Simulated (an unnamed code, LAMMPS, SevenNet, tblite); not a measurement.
How well does each level of theory give the elastic constant C11 of zinc-blende HgTe?

Reference value: 53.6 GPa (measured, temperature not stated, no zero-point or thermal correction; as tabulated in Oses et al. (2018), arXiv:1811.08464).

**Question.** What do Stillinger–Weber CdTeZnSeHgS0.sw, GFN1-xTB, SevenNet-0, LDA, PBE, PBEsol, r²SCAN give, and how far is each from the reference?

**Answer.** 
| level (code) | value (GPa) | cell (Å³/atom) | difference (%) |
|---|---|---|---|
| Stillinger–Weber CdTeZnSeHgS0.sw (LAMMPS) | 56.6 | 33.70 | +5.6 |
| GFN1-xTB (tblite) | 49.5 | 36.61 | -7.6 |
| SevenNet-0 (SevenNet) | 39.1 | 37.01 | -27 |
| LDA (unnamed code) | 58.7 | 33.31 | +9.5 |
| PBE (unnamed code) | 44.1 | 36.76 | -17.7 |
| PBEsol (unnamed code) | 52.8 | 34.47 | -1.5 |
| r²SCAN (unnamed code) | 50.4 | 35.49 | -6.0 |

Leaving aside Stillinger–Weber CdTeZnSeHgS0.sw, which can be fitted to such values or carry a doubt: The reference's temperature isn't stated, so close values are not ranked against it. Off by more than 25 % (a bound picked here): SevenNet-0 (-27 %).

The measured value isn't corrected to a static lattice, so vibrations enter the comparison. A static lattice is as a rule stiffer than a warm one, by over a tenth in soft solids.  Density-functional levels without +SOC have no spin–orbit coupling. Stillinger–Weber CdTeZnSeHgS0.sw: the potential file covers more elements than this solid holds. GFN1-xTB: the method was fitted mainly to molecules. GFN1-xTB: the run uses a supercell at the zone centre in place of a k mesh. LDA, PBE, PBEsol, r²SCAN: the solid has no gap at this level, which affects its response. Each level is taken at its own relaxed cell. Cutoffs differ between the levels. The unnamed code's density-functional and Hartree–Fock values are scalar-relativistic unless marked +SOC, with PAW data made under PBE.

Empirical potentials (Stillinger–Weber CdTeZnSeHgS0.sw) are fitted to chosen data, which need not cover the solid at hand: agreement can be built in, and what lay outside the fit can be far off. Machine-learned potentials (SevenNet-0) are trained on DFT data, which may include these solids.

Differences are worked out from the printed values.

The unnamed code is an electronic-structure program.
